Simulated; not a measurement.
**CH2 (singlet): trial inputs and their diagnosis at scale of all distances = 1.121**

3 inputs are run for CH2 (singlet) as typed; the log has to tell whether the result can be used and what must change.

Method: the settings change from run to run; program: unnamed code, Gaussian basis.

14 further runs of the same task are left out: 9 that didn't finish, 5 set aside as unsound or not needed.

### 1 What is computed

The geometry derives from a PBE0/def2-TZVP stationary point (not a proven minimum). All distances are scaled together.

3 atoms, charge 0, spin multiplicity 1.

Atoms are counted from 1 here; the program's logs count them from 0.

Bond lengths: C1–H2 1.247 Å, C1–H3 1.247 Å. Angles: H2–C1–H3 101.6°.

Coordinates:

```
C     0.00000   -0.11329    0.00000
H     0.00000    0.67499   -0.96641
H     0.00000    0.67499    0.96641
```

### 2 Try 1

Contents of in.yaml:

```yaml
crystal:
  periodic: [false, false, false]
  atoms:
    - {symbol: C, position_ang: [0.000000, -0.113291, 0.000000]}
    - {symbol: H, position_ang: [0.000000, 0.674990, -0.966406]}
    - {symbol: H, position_ang: [0.000000, 0.674990, 0.966406]}
basis:
  gaussian: {orbitals: cc-pVDZ}
correlation: {active_space: {window: {electrons: 6, orbitals: 3}, states: [{multiplicity: 1, weights: [0.5, 1, 1]}], root: 1}}
accuracy: high
output: {forces: true}
```

Launch:

```
> dft run in.yaml --threads 1 --pin off --events-out ev --progress --plain --max-ram 2393MiB
```

What it wrote:

```text
Functional definition: HF
  name "HF"
  cite "Fock, Z. Phys. 61, 126 (1930) doi:10.1007/BF01340294"
  parent pbe
  exchange = exact_x
  correlation = 0
468 factors; integrals over basis functions are off by at most 2.0e-9 eV
mean field evaluation 1: about -1057.1789 eV, gradient 8.4e0 eV
mean field evaluation 2: about -1057.1786 eV, gradient 8.4e0 eV
mean field evaluation 4: about -1057.4966 eV, gradient 6.8e-1 eV
mean field evaluation 8: about -1057.5011 eV, gradient 4.9e-5 eV
mean field -1057.50114377 eV, -38.8624502335 hartree, gradient 1.9e-8 eV, S^2 0.000000; 0 other end points of the search recorded, 0 dependent functions left out
reference -1057.50114377 eV, -38.8624502335 hartree; 4, 4 occupied and 20, 20 virtual orbitals, 468 factors
Error: 3 states are sought, and the space of determinants holds 1 states of this symmetry and spin
```

Wall time 0.12 s (1 thread of Arm Neoverse V2, shared host).

What is wrong: The run stopped with an error. It says: «3 states are sought, and the space of determinants holds 1 states of this symmetry and spin». Cure: ask for fewer states or enlarge the space.

### 3 Try 2

Contents of in.yaml:

```yaml
crystal:
  periodic: [false, false, false]
  atoms:
    - {symbol: C, position_ang: [0.000000, -0.113291, 0.000000]}
    - {symbol: H, position_ang: [0.000000, 0.674990, -0.966406]}
    - {symbol: H, position_ang: [0.000000, 0.674990, 0.966406]}
basis:
  gaussian: {orbitals: STO-3G}
correlation: {method: fic_nevpt4_sd, electrons: outside_noble_gas, active_space: {window: {electrons: 6, orbitals: 3}, states: [{multiplicity: 1, weights: [1, 0.5, 1, 1]}]}}
accuracy: high
scf: {lower_state_search: off}
```

The command is unchanged.

What it wrote:

```text
Functional definition: HF
  name "HF"
  cite "Fock, Z. Phys. 61, 126 (1930) doi:10.1007/BF01340294"
  parent pbe
  exchange = exact_x
  correlation = 0
these checks for a lower state are left out or cut short: stability, starts, cluster_reference, orbital_swaps, neighbouring_geometries, increment
92 factors; integrals over basis functions are off by at most 4.8e-9 eV
mean field evaluation 1: about -1043.3922 eV, gradient 6.5e0 eV
mean field evaluation 2: about -1043.4050 eV, gradient 6.4e0 eV
mean field evaluation 4: about -1043.6381 eV, gradient 6.2e-1 eV
mean field evaluation 8: about -1043.6411 eV, gradient 3.5e-7 eV
mean field -1043.64106046 eV, -38.3531015665 hartree, gradient 5.6e-8 eV, S^2 0.000000; 0 other end points of the search recorded, 0 dependent functions left out
reference -1043.64106046 eV, -38.3531015665 hartree; 4, 4 occupied and 3, 3 virtual orbitals, 92 factors
Error: 4 states are sought, and the space of determinants holds 1 states of this symmetry and spin
```

It took 0.06 s on 1 thread of Arm Neoverse V2, shared host.

What is wrong: The run stopped with an error. It says: «4 states are sought, and the space of determinants holds 1 states of this symmetry and spin». Cure: ask for fewer states or enlarge the space.

### 4 Try 3

Contents of in.yaml:

```yaml
crystal:
  periodic: [false, false, false]
  atoms:
    - {symbol: C, position_ang: [0.000000, -0.113291, 0.000000]}
    - {symbol: H, position_ang: [0.000000, 0.674990, -0.966406]}
    - {symbol: H, position_ang: [0.000000, 0.674990, 0.966406]}
basis:
  gaussian: {orbitals: def2-mTZVP, point_charges: [{charge: 0.50, position_ang: [3.517, -0.883, 0.476]}]}
magnetization: {spin_polarized: false}
correlation: {method: mp4, electrons: all, diis_vectors: 1}
scf: {omitted_lower_state_checks: [cluster_reference]}
```

Launched as before.

What it wrote:

```text
Error: YAML parse error: error: line 10 column 23: unknown variant `mp4`, expected one of mp2, rpa, ccsd, ccsd_t, bccd, bccd_t, ccsdt, ccsdt_q, ccsdt_q_b, ccsdtq, fci, sc_nevpt2, fic_nevpt4_sd, fic_mrcisd_q, fic_mrcisd_q_relaxed
  --> <input>:10:23
   |
 8 |   gaussian: {orbitals: def2-mTZVP, point_charges: [{charge: 0.50, position_ang: [3.517,…
 9 | magnetization: {spin_polarized: false}
10 | correlation: {method: mp4, electrons: all, diis_vectors: 1}
   |                       ^ unknown variant `mp4`, expected one of mp2, rpa, ccsd, ccsd_t, bccd, bccd_t, ccsdt, ccsdt_q, ccsdt_q_b, ccsdtq, fci, sc_nevpt2, fic_nevpt4_sd, fic_mrcisd_q, fic_mrcisd_q_relaxed
11 | scf: {omitted_lower_state_checks: [cluster_reference]}
   |
```

Wall time 0.03 s (1 thread of Arm Neoverse V2, shared host).

What is wrong: The run was refused. The method's name isn't one that the program knows. Cure: name one from the list in the message.

### 5 Summary

```
try                   level                ended                                                                                        cause    time
  1     CASSCF(6,3)/cc-pVDZ  stopped by an error  3 states are sought, and the space of determinants holds 1 states of this symmetry and spin  0.12 s
  2  NEVPT4(SD)(6,3)/STO-3G  stopped by an error  4 states are sought, and the space of determinants holds 1 states of this symmetry and spin  0.06 s
  3        'mp4'/def2-mTZVP              refused                                           the method's name isn't one that the program knows  0.03 s
```

2 stopped by an error, 1 refused.
